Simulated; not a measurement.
# SnTe, first-principles data

SnTe:
```yaml
crystal:
  lattice:
    - [0.00000, 3.18789, 3.18789]
    - [3.18789, 0.00000, 3.18789]
    - [3.18789, 3.18789, 0.00000]
  atoms:
    - { symbol: Sn, position: [0.00000, 0.00000, 0.00000] }
    - { symbol: Te, position: [0.50000, 0.50000, 0.50000] }
```

Space group Fm-3m (No. 225), rock salt; conventional cell a = 6.376 Å, b = 6.376 Å, c = 6.376 Å, α = 90.00°, β = 90.00°, γ = 90.00°.

Method: plane-wave PAW r²SCAN. Structure relaxed to zero pressure with the same functional. Other levels are named where they apply.

**Cell and energy**

```
Quantity                                                       Value
-----------------------------------------------------  -------------
Volume per atom                                             32.40 Å³
Density                                                   6.31 g/cm³
Formation energy from the elements (no fitted shifts)  -0.26 eV/atom
```

**Electronic structure**

```
Quantity                                                                                       Value
---------------------------------------------------------  -----------------------------------------
Band gap                                                                            0.14 eV (direct)
Valence-band maximum                                                                            at L
Conduction-band minimum                                                  at L (4 equivalent valleys)
Electron effective mass                                      0.065, 0.12, 0.12 mₑ (principal values)
Hole effective mass                                        0.018, 0.018, 0.068 mₑ (principal values)
HSE06 gap on the r²SCAN cell                                                                 0.25 eV
Gap with spin–orbit coupling                                                                 0.09 eV
Z2 indices of the occupied bands with spin–orbit coupling                                    0;(000)
```

**Mechanics**

```
Item                                                                           Value
--------------------------------------------  --------------------------------------
Bulk modulus (Birch–Murnaghan fit)                                          438 kbar
Pressure derivative B′                                                           4.1
Elastic constants (relaxed ions, GPa)               C11 = 126, C12 = 3.7, C44 = 18.4
Mechanical stability                          stable (all eigenvalues of C positive)
Hill bulk and shear moduli                                         44.5 and 30.5 GPa
Young's modulus                                                             74.5 GPa
Poisson's ratio                                                                 0.22
Debye temperature from the elastic constants                                   227 K
```

**Phonons**

```
Property                                        Result
---------------------  -------------------------------
Zone-centre stability  unstable, softest mode 63i cm⁻¹
```

**Charges**

```
Property                      Value
-------------  --------------------
Bader charges  Sn +0.70, Te -0.70 e
```

Measured values beside these (the calculation is for a static lattice, so differences also hold thermal and zero-point effects unless the basis says static lattice):

| quantity | measured | r²SCAN | basis and source |
|---|---|---|---|
| gap (eV) | 0.30 | 0.14 (0.09 with spin–orbit coupling); HSE06 0.25 | bulk gap, ARPES or transport; rounded; 0 K or low temperature; 4 K; as given in Yoichi Ando, Journal of the Physical Society of Japan (2013), arXiv:1304.5693 |
| a (Å) | 6.316 | 6.376 | room temperature; as given in Ayanesh Maiti, Ankita Singh, Kartik K. Iyer et al., Applied Physics Letters (2022), arXiv:2109.01420 |
| B₀ (GPa) | 37.8 | 43.8 | temperature not stated; as given in Cormac Toher, Corey Oses, Jose J. Plata et al., Physical Review Materials (2017), arXiv:1611.05714 |
| K_Hill (GPa) | 37.8 | 44.5 | temperature not stated; as given in Cormac Toher, Corey Oses, Jose J. Plata et al., Physical Review Materials (2017), arXiv:1611.05714 |
| G_Hill (GPa) | 20.8 | 30.5 | temperature not stated; as given in Cormac Toher, Corey Oses, Jose J. Plata et al., Physical Review Materials (2017), arXiv:1611.05714 |
| C11 (GPa) | 109 | 126 | temperature not stated; as given in arXiv:1811.08464 |
| C12 (GPa) | 2.1 | 3.7 | temperature not stated; as given in arXiv:1811.08464 |
| C44 (GPa) | 9.7 | 18.4 | temperature not stated; as given in arXiv:1811.08464 |
| ΔH_f (eV/atom) | -0.31 | -0.26 | room temperature; 298 K; as given in Amanda Wang, Ryan Kingsbury, Matthew McDermott et al., Scientific Reports (2021), doi:10.1038/s41598-021-94550-5 |

The r²SCAN relaxation kept the symmetry of its start. The references are the lowest solids computed at this level, not always the standard phases. Scalar-relativistic: spin–orbit coupling is off unless named, which matters more the heavier the elements.

Potentials: the earlier of the program's two PAW sets. The files were generated under PBE; for other functionals the program regenerates the frozen cores, and for LDA and PBEsol the local potential too.
